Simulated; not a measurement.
# SiH₃ (doublet): the correlation ladder, aug-cc-pVDZ, part 2 of 2

Gaussian basis; aug-cc-pVDZ, core rule «outside noble gas», up to 5 orbitals frozen. Earlier steps stand in the parts before.

### Step 8. CCSDT(Q) on UHF

in.yaml reads:

```yaml
crystal:
  periodic: [false, false, false]
  atoms:
    - {symbol: Si, position_ang: [0.000000, 0.067650, -0.078712]}
    - {symbol: H, position_ang: [0.000000, -1.225497, -0.823444]}
    - {symbol: H, position_ang: [0.439321, -0.329762, 1.508342]}
    - {symbol: H, position_ang: [-0.439321, -0.329762, 1.508342]}
basis:
  gaussian: {orbitals: aug-cc-pVDZ}
magnetization: {spin_polarized: true, initial_magnetization: 1}
correlation: {method: ccsdt_q, electrons: outside_noble_gas}
```

Launch:

```console
$ dft run in.yaml --threads 1 --pin off --events-out ev --progress --plain --max-ram 4160MiB --backend cpu
```

Output (excerpt; [...] marks lines left out):

```text
Functional definition: HF
  name "HF"
  cite "Fock, Z. Phys. 61, 126 (1930) doi:10.1007/BF01340294"
  parent pbe
[...]
925 factors; integrals over basis functions are off by at most 1.6e-7 eV
[...]
mean field -7905.84408052 eV, -290.5344111854 hartree, gradient 4.5e-6 eV, S^2 0.779842; 3 other end points of the search recorded, 0 dependent functions left out
determinant -7905.84408052 eV, -290.5344111854 hartree, with singles and doubles -7909.63485575 eV, -290.6737196056 hartree
determinant -7904.27906496 eV, -290.4768979246 hartree, with singles and doubles -7908.11210841 eV, -290.6177596731 hartree
5 core orbitals not correlated: weight in the atoms' cores, before any rotation towards them, 1.000 or more for the frozen orbitals, at most 0.000 for the correlated occupied ones
reference -7905.84408052 eV, -290.5344111854 hartree; 4, 3 occupied and 45, 46 virtual orbitals, 925 factors
second order -2.95252860 eV of doubles, -0.00000000 eV of singles
cycle   1  -3.52816812 eV  change   -5.8e-1 eV  update   7.0e-2
[...]
cycle  16  -3.90400285 eV  change    1.3e-7 eV  update   4.8e-7
perturbative correction -0.00398215 eV, -0.0001463415 hartree
Total energy: -7909.75206552 eV, -290.6780269855 hartree
```

It took 19 s on 1 thread of AMD EPYC 7R13, shared host; peak memory 0.37 GiB.

From the report: ⟨S²⟩ of the determinant 0.780 (pure doublet: 0.75); correlation -3.9080 eV; T1 0.021; largest double amplitude 0.05.

### Step 9. CCSDTQ on ROHF

Edit in.yaml of step 8 so:

```diff
@@ -9,3 +9,3 @@
   gaussian: {orbitals: aug-cc-pVDZ}
-magnetization: {spin_polarized: true, initial_magnetization: 1}
-correlation: {method: ccsdt_q, electrons: outside_noble_gas}
+magnetization: {spin_polarized: false, initial_magnetization: 1}
+correlation: {method: ccsdtq, electrons: outside_noble_gas}
```

Launch:

```console
$ dft run in.yaml --threads 2 --pin off --events-out ev --progress --plain --max-ram 49920MiB --backend cuda --devices 0, --max-vram 37GiB
```

Output (excerpt; [...] marks lines left out):

```text
Functional definition: HF
  name "HF"
  cite "Fock, Z. Phys. 61, 126 (1930) doi:10.1007/BF01340294"
  parent pbe
[...]
925 factors; integrals over basis functions are off by at most 1.6e-7 eV
[...]
mean field -7905.73102125 eV, -290.5302563341 hartree, gradient 1.4e-6 eV, S^2 0.750000; 3 other end points of the search recorded, 0 dependent functions left out
[...]
determinant -7905.73102125 eV, -290.5302563341 hartree, with singles and doubles -7909.63783794 eV, -290.6738291992 hartree
determinant -7904.10143091 eV, -290.4703699936 hartree, with singles and doubles -7908.11671556 eV, -290.6179289829 hartree
5 core orbitals not correlated: weight in the atoms' cores, before any rotation towards them, 1.000 or more for the frozen orbitals, at most 0.000 for the correlated occupied ones
reference -7905.73102125 eV, -290.5302563341 hartree; 4, 3 occupied and 45, 46 virtual orbitals, 925 factors
second order -3.03528110 eV of doubles, -0.05404813 eV of singles
cycle   1  -3.66611935 eV  change   -5.8e-1 eV  update   6.8e-2
[...]
cycle  17  -4.02155681 eV  change   -3.9e-8 eV  update   4.7e-7
Total energy: -7909.75257806 eV, -290.6780458209 hartree
```

It took 36 s on 1 × H100 (card shared with other runs) with 2 threads of AMD EPYC 7R13, shared host; peak host memory 0.82 GiB.

From the report: correlation -4.0216 eV; T1 0.019; largest double amplitude 0.05.

### Step 10. CASSCF and MRCISD+Q, 7 electrons in 7 orbitals

Edit in.yaml of step 9 so:

```diff
@@ -10,2 +10,2 @@
 magnetization: {spin_polarized: false, initial_magnetization: 1}
-correlation: {method: ccsdtq, electrons: outside_noble_gas}
+correlation: {method: fic_mrcisd_q, electrons: outside_noble_gas, active_space: {window: {electrons: 7, orbitals: 7}, shells: [{species: H, l: s, shell: 1}, {species: Si, l: s, shell: 3}, {species: Si, l: p, shell: 3}]}}
```

Launch:

```console
$ dft run in.yaml --threads 1 --pin off --events-out ev --progress --plain --max-ram 4160MiB --backend cpu
```

Output (excerpt; [...] marks lines left out):

```text
Functional definition: HF
  name "HF"
  cite "Fock, Z. Phys. 61, 126 (1930) doi:10.1007/BF01340294"
  parent pbe
[...]
925 factors; integrals over basis functions are off by at most 1.6e-7 eV
[...]
mean field -7905.73102125 eV, -290.5302563341 hartree, gradient 1.4e-6 eV, S^2 0.750000; 2 other end points of the search recorded, 0 dependent functions left out
reference -7905.73102125 eV, -290.5302563341 hartree; 9, 8 occupied and 45, 46 virtual orbitals, 925 factors
state -7907.12207719 eV, -290.5813766970 hartree
contracted CI cycle   1: correlation 0.00000000 eV, 0.0000000000 hartree, residual 1.15e1 eV
contracted CI cycle   2: correlation -2.33545478 eV, -0.0858263803 hartree, residual 2.59e0 eV
contracted CI cycle   3: correlation -2.45311074 eV, -0.0901501569 hartree, residual 6.25e-1 eV
contracted CI cycle   4: correlation -2.46039614 eV, -0.0904178904 hartree, residual 1.77e-1 eV
contracted CI cycle   5: correlation -2.46096428 eV, -0.0904387690 hartree, residual 5.19e-2 eV
contracted CI cycle   6: correlation -2.46101583 eV, -0.0904406634 hartree, residual 1.55e-2 eV
contracted CI cycle   7: correlation -2.46102030 eV, -0.0904408280 hartree, residual 4.64e-3 eV
contracted CI cycle   8: correlation -2.46102070 eV, -0.0904408425 hartree, residual 1.33e-3 eV
contracted CI cycle   9: correlation -2.46102073 eV, -0.0904408437 hartree, residual 3.89e-4 eV
state -7907.12207719 eV, -290.5813766970 hartree; corrected -7909.72863751 eV, -290.6771660219 hartree
Total energy: -7909.72863751 eV, -290.6771660219 hartree
Checks for a lower state left out: starts, orbital_swaps
```

Wall time 2.9 s (1 thread of AMD EPYC 7R13, shared host).

From the report: 600 determinants; active occupations 1.98, 1.97, 1.95, 1.00, 0.04, 0.03, 0.03.

### Step 11. CASSCF and NEVPT2, 7 electrons in 7 orbitals

in.yaml reads:

```yaml
crystal:
  periodic: [false, false, false]
  atoms:
    - {symbol: Si, position_ang: [0.000000, 0.067650, -0.078712]}
    - {symbol: H, position_ang: [0.000000, -1.225497, -0.823444]}
    - {symbol: H, position_ang: [0.439321, -0.329762, 1.508342]}
    - {symbol: H, position_ang: [-0.439321, -0.329762, 1.508342]}
basis:
  gaussian: {orbitals: aug-cc-pVDZ}
magnetization: {spin_polarized: false, initial_magnetization: 1}
correlation: {method: sc_nevpt2, electrons: outside_noble_gas, active_space: {window: {electrons: 7, orbitals: 7}, shells: [{species: H, l: s, shell: 1}, {species: Si, l: s, shell: 3}, {species: Si, l: p, shell: 3}]}}
```

The command is unchanged.

Output:

```text
Functional definition: HF
  name "HF"
  cite "Fock, Z. Phys. 61, 126 (1930) doi:10.1007/BF01340294"
  parent pbe
  exchange = exact_x
  correlation = 0
925 factors; integrals over basis functions are off by at most 1.6e-7 eV
mean field evaluation 1: about -7905.1435 eV, gradient 9.4e0 eV
mean field evaluation 2: about -7905.1435 eV, gradient 9.4e0 eV
mean field evaluation 4: about -7905.7261 eV, gradient 7.4e-1 eV
mean field evaluation 8: about -7905.7310 eV, gradient 4.4e-4 eV
mean field evaluation 16: about -7905.5105 eV, gradient 2.2e0 eV
mean field -7905.73102125 eV, -290.5302563341 hartree, gradient 1.4e-6 eV, S^2 0.750000; 2 other end points of the search recorded, 0 dependent functions left out
reference -7905.73102125 eV, -290.5302563341 hartree; 9, 8 occupied and 45, 46 virtual orbitals, 925 factors
state -7907.12207719 eV, -290.5813766970 hartree
state -7907.12207719 eV, -290.5813766970 hartree; corrected -7908.93783040 eV, -290.6481043965 hartree
Total energy: -7908.93783040 eV, -290.6481043965 hartree
Checks for a lower state left out: starts, orbital_swaps
```

Run time: 2.2 s. Hardware: 1 thread of AMD EPYC 7R13, shared host.

From the report: 600 determinants; active occupations 1.98, 1.97, 1.95, 1.00, 0.04, 0.03, 0.03.

### Step 12. How many determinants matter

Natural occupations of the CASSCF valence state about the gap (report; correlated orbitals 1 to 7): 1.980, 1.973, 1.953, 0.999, 0.043, 0.026, 0.026. The count of effectively unpaired electrons, Σ n²(2 − n)², is 1.02; a single determinant of this spin has 1.

### Step 13. All levels against the top one

The yardstick is RCCSDTQ, where the cluster series has nearly closed. Rows without a time are mean-field rows or come out of runs for another level: lower rungs of the coupled-cluster runs, CASSCF and MRCISD of the multireference runs, or the Hartree-Fock search. The times of RCCSD(T), UCCSD(T) include forces.

Differences are taken before rounding.

| method | energy from the lowest ROHF (meV) | from RCCSDTQ (meV) | time |
| --- | --- | --- | --- |
| ROHF | 0.0 | +4021.6 |  |
| UHF | -113.1 | +3908.5 |  |
| RMP2 | -3089.3 | +932.2 |  |
| UMP2 | -3065.6 | +956.0 |  |
| CISD | -3693.6 | +327.9 | 1.4 s |
| RCCSD | -3882.5 | +139.0 |  |
| UCCSD | -3886.5 | +135.1 |  |
| RCCSD(T) | -3991.1 | +30.4 | 3.9 s |
| UCCSD(T) | -3990.8 | +30.7 | 4.2 s |
| BCCD(T) | -3991.1 | +30.5 | 2.1 s |
| RCCSDT | -4016.8 | +4.8 |  |
| UCCSDT | -4017.1 | +4.5 |  |
| RCCSDT(Q) | -4020.8 | +0.8 | 22 s |
| UCCSDT(Q) | -4021.1 | +0.5 | 19 s |
| RCCSDTQ | -4021.6 | 0 | 36 s (GPU) |
| CASSCF valence | -1391.1 | +2630.5 |  |
| NEVPT2 valence | -3206.8 | +814.7 | 2.2 s |
| MRCISD valence | -3852.1 | +169.5 |  |
| MRCISD+Q valence | -3997.6 | +23.9 | 2.9 s |

Some runs used a GPU and others CPU threads alone; cost is compared among the CPU runs only.

Among the levels timed on like hardware, those that no quicker one beats, quickest first: CISD (1.4 s, +327.9 meV); BCCD(T) (2.1 s, +30.5 meV); MRCISD+Q valence (2.9 s, +23.9 meV); UCCSDT(Q) (19 s, +0.5 meV).

### Step 14. Outcome

The summary covers parts 1 to 2.

```
                         quantity                                                                                value
      RCCSDTQ from the ROHF energy                                                                           -4.0216 eV
                RMP2 from RCCSDTQ                                                                           +932.2 meV
                UMP2 from RCCSDTQ                                                                           +956.0 meV
               RCCSD from RCCSDTQ                                                                           +139.0 meV
            RCCSD(T) from RCCSDTQ                                                                            +30.4 meV
            UCCSD(T) from RCCSDTQ                                                                            +30.7 meV
           RCCSDT(Q) from RCCSDTQ                                                                             +0.8 meV
           UCCSDT(Q) from RCCSDTQ                                                                             +0.5 meV
      NEVPT2 valence from RCCSDTQ                                                                           +814.7 meV
    MRCISD+Q valence from RCCSDTQ                                                                            +23.9 meV
levels within 1 kcal/mol (43 meV)  RCCSD(T), UCCSD(T), BCCD(T), RCCSDT, UCCSDT, RCCSDT(Q), UCCSDT(Q), MRCISD+Q valence
                    T1 diagnostic                                                                                0.019
   effectively unpaired electrons                                                                                 1.02
```

**Reading.** RCCSD(T) lands +30.4 meV from the yardstick (0.8 % of the correlation energy). One determinant dominates. Of the multireference levels listed MRCISD+Q valence comes nearest in total energy (+23.9 meV), which doesn't show that its space is the better one. These misses are within one basis, not against nature; the frozen cores of restricted and unrestricted runs differ, which can shift their rows.

With open shells the CI space here admits some higher excitations, so it is larger than plain CISD.

UCCSDT(Q) reaches 0.5 meV from the reference in 19 s; the quickest level in the cost chart, CISD, takes 1.4 s and misses by 327.9 meV.
